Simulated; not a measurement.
**Property card for Co**

Co:
```yaml
crystal:
  lattice:
    - [2.46838, 0.00000, 0.00000]
    - [-1.23419, 2.13768, 0.00000]
    - [0.00000, 0.00000, 4.01941]
  atoms:
    - { symbol: Co, position: [0.33333, 0.66667, 0.25000] }
    - { symbol: Co, position: [0.66667, 0.33333, 0.75000] }
```
The run is spin-polarised; directions of the spins, atom by atom: ↑ ↑.

Space group P6_3/mmc (No. 194), hcp (Mg type); conventional cell a = 2.468 Å, b = 2.468 Å, c = 4.019 Å, α = 90.00°, β = 90.00°, γ = 120.00°.

Method: DFT-r²SCAN with PAW potentials. The cell and atoms are relaxed at this level. Other levels are named where they apply.

### Cell and energy

```yaml
volume_per_atom: 10.60 Å³
density: 9.23 g/cm³
```

### Electronic structure

```yaml
electronic_character: metallic (no gap)
Density of states at the Fermi level: 0.79 states/eV per atom (mean over ±0.08 eV)
```

### Magnetism

```yaml
magnetic_order: ferromagnetic
net_moment: 1.73 μB per atom
```

### Mechanics

```yaml
Bulk modulus (Birch–Murnaghan fit): 229 GPa
Pressure derivative B′: 5.1
Elastic constants (relaxed ions, GPa): C11 = 352, C12 = 222, C13 = 129, C33 = 400, C44 = 88.0
mechanical_stability: stable (all eigenvalues of C positive)
hill_bulk_and_shear_moduli: 229 and 86.3 GPa
Young's modulus: 230 GPa
Poisson's ratio: 0.33
debye_temperature_from_the_elastic_constants: 465 K
```

Measured values beside these (the calculation is for a static lattice, so differences also hold thermal and zero-point effects unless the basis says static lattice):

```tsv
quantity	measured	r²SCAN	basis and source
V (Å³/atom)	10.96	10.60	static lattice; 0 K; as given in K. Lejaeghere, V. Van Speybroeck, G. Van Oost et al., Critical reviews in solid state and materials sciences (2013), arXiv:1204.2733
B₀ (GPa)	193	229	static lattice; 0 K; zero-point energy and finite temperature contributions removed; as given in Vázquez-Parga, Fernández-Martínez, Viñes, J. Chem. Theory Comput. (2023), doi:10.1021/acs.jctc.3c00612
C11 (GPa)	306	352	temperature not stated; as given in Gerd Steinle-Neumann, Lars Stixrude, Ronald E. Cohen, Physical review. B, Condensed matter (1999), arXiv:cond-mat/9904431
C12 (GPa)	165	222	temperature not stated; as given in Gerd Steinle-Neumann, Lars Stixrude, Ronald E. Cohen, Physical review. B, Condensed matter (1999), arXiv:cond-mat/9904431
C13 (GPa)	102	129	temperature not stated; as given in Gerd Steinle-Neumann, Lars Stixrude, Ronald E. Cohen, Physical review. B, Condensed matter (1999), arXiv:cond-mat/9904431
C33 (GPa)	357	400	temperature not stated; as given in Gerd Steinle-Neumann, Lars Stixrude, Ronald E. Cohen, Physical review. B, Condensed matter (1999), arXiv:cond-mat/9904431
C44 (GPa)	75.0	88.0	temperature not stated; as given in Gerd Steinle-Neumann, Lars Stixrude, Ronald E. Cohen, Physical review. B, Condensed matter (1999), arXiv:cond-mat/9904431
```

The r²SCAN relaxation kept the symmetry of its start. Spin order of the final state: ferromagnetic, chosen from 5 collinear starts compared on coarse meshes (ties went to the first, and starts can fall back to one state), not a proven ground state. Textbook magnetic order: ferromagnetic. Other orbital occupations within this spin state were not tried. For itinerant 3d metals, meta-GGAs of the SCAN family and hybrids are commonly reported to give too large moments. As this level gives no gap, shear constants depend on the k-mesh and smearing (Fermi–Dirac, 0.1 eV here). Axis ratios of metals converge slowly with the k-mesh, so a and c are less sure than the volume. On the denser mesh and wider smearing of the elastic run this cell carries a stress of 0.6 GPa.

Potentials: the earlier of the program's two PAW sets. The files were generated under PBE; for other functionals the program regenerates the frozen cores, and for LDA and PBEsol the local potential too.
